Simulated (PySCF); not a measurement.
**Cl2: from the state search to spectroscopic constants**

What are the lowest state that PBE0 finds, the bond length, vibrational wavenumber and bond energy of Cl2, and how much do these hang on the method?

The runs use PySCF 2.14.0; Cl def2-TZVPPD, no relativity.

## 1. Input

A driver script around PySCF takes these settings:

| Property | Result |
| --- | --- |
| atoms | Cl, Cl |
| charge | 0 |
| basis | Cl def2-TZVPPD |
| Hamiltonian | no relativity |
| basis functions | 102 |
| electrons treated | 34 |
| masses in u | 34.9689, 34.9689 |
| levels | PBE0, PBE, r²SCAN, BLYP, PW91, M06-L, BP86, M06-2X, LC-ωPBE, HF, MP2, SCS-MP2, CCSD, CCSD(T) |
| grid | 80 radial by 434 angular points |
| occupations | held fixed by the projection of orbital angular momentum |
| dissociation limit | Cl + Cl, each in its ground configuration |
| starting distance in angstrom | 1.940 |
| values of 2S to try | 0, 2 |

Launch:

```sh
> OMP_NUM_THREADS=2 python dia.py task.json out
```

After this run come: The PBE0 curve of the state that the search chose; Excited determinants; PBE (GGA); r²SCAN (meta-GGA); BLYP; PW91; M06-L (meta-GGA); BP86; M06-2X; LC-ωPBE (range-separated hybrid); RHF (mean field); MP2 and coupled cluster.

**Question.** What will these runs give? Wanted: for each run, Re; ωe; De.

As calculated:

Lowest PBE0 solution found, without spin–orbit coupling: ¹Σg⁺ (singlet), closed shell. State 2 has its PBE0 minimum 1.99 eV higher. The other levels ran on the lowest alone.

```tsv
level	Re (Å)	ωe (cm⁻¹)	De (eV)
RHF	1.975	617	0.82
RHF-MP2	1.986	579	2.53
RHF-SCS-MP2	1.998	565	2.39
RHF-CCSD	1.999	565	2.16
RHF-CCSD(T)	2.007	548	2.34
PBE	2.006	543	2.85
PW91	2.007	541	2.85
BLYP	2.041	506	2.53
BP86	2.014	534	2.78
r²SCAN	1.994	558	2.58
M06-L	1.974	582	2.69
PBE0	1.980	581	2.59
M06-2X	1.984	582	2.59
LC-ωPBE	1.962	617	2.38
measured	1.9879	559.72	n/a
```

De is counted to Cl + Cl in their ground configurations.

Measured values: Huber and Herzberg, Constants of Diatomic Molecules, 1979.

Differences from the measured constants:

```tsv
level	Re (mÅ)	ωe (%)
RHF	-13	+10.1
RHF-MP2	-2	+3.5
RHF-SCS-MP2	+10	+0.9
RHF-CCSD	+11	+0.9
RHF-CCSD(T)	+19	-2.1
PBE	+18	-3.0
PW91	+19	-3.4
BLYP	+53	-9.6
BP86	+26	-4.6
r²SCAN	+6	-0.3
M06-L	-14	+4.0
PBE0	-8	+3.9
M06-2X	-3	+4.0
LC-ωPBE	-26	+10.2
```

In words: Judged by the measured constants: best bond length RHF-MP2 (-2 mÅ), worst BLYP (+53 mÅ); best wavenumber r²SCAN (-0.3 %), worst LC-ωPBE (+10.2 %). Hartree–Fock falls on the short and stiff side, its usual fault. PBE gives a bond that is too long and too soft, as GGAs tend to. Among the levels with a De in the table, it runs from 0.82 eV (RHF) to 2.85 eV (PW91).

Correlated steps freeze 10 core orbitals.

**Sources of the measured values.**

From Huber and Herzberg, Constants of Diatomic Molecules, 1979, for the gas: bond length Re 1.9879 Å; harmonic wavenumber ωe 559.72 cm⁻¹.
